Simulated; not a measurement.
AgF:
```yaml
crystal:
  lattice:
    - [0.00000, 2.51147, 2.51147]
    - [2.51147, 0.00000, 2.51147]
    - [2.51147, 2.51147, 0.00000]
  atoms:
    - { symbol: Ag, position: [0.00000, 0.00000, 0.00000] }
    - { symbol: F, position: [0.50000, 0.50000, 0.50000] }
```

Relaxed with PBE. Special points in fractions of this cell's reciprocal vectors: Γ (0.000, 0.000, 0.000); X (0.500, 0.000, 0.500); U (0.625, 0.250, 0.625); K (0.375, 0.375, 0.750); L (0.500, 0.500, 0.500); W (0.500, 0.250, 0.750).

**Question.** List the band energies nearest the Fermi level at these points for the unnamed program at the PBE level (PAW).

**Answer.** In eV from the Fermi level; about four levels below and three above (degenerate sets whole), none deeper than 8.9 eV; … stands for higher levels left out; points with the same levels are listed once.

```tsv
k	below	above
Γ	-1.74 -1.74 -1.74 -1.42 -1.42 -0.37	…
X	-1.44 -1.15 -1.03 -1.03	5.24 …
U	-1.13 -1.13 -1.09 -0.52	5.88 …
L	-1.24 -1.24 -1.14 -0.03 -0.03	4.95 …
W	-1.42 -1.42 -1.35 -1.03 -0.41	6.09 …
```

Space group Fm-3m (rock salt). The first step of the workflow began from a Materials Project structure, measured or hypothetical; the Crystallography Open Database files this formula in space group No. 225, but the cells were not matched. Whether it is the stable phase at ambient conditions was not checked. The cell was relaxed with PBE under the symmetry of its start; phonons on a q-mesh show no instability. No spin polarisation was allowed. The measured gap is 2.80 eV (0 K or low temperature; 5 K; as given in arXiv:1206.3780), which this level misses. Scalar-relativistic: spin–orbit coupling is off unless named, which matters more the heavier the elements.

Potentials: the later of the program's two PAW sets.
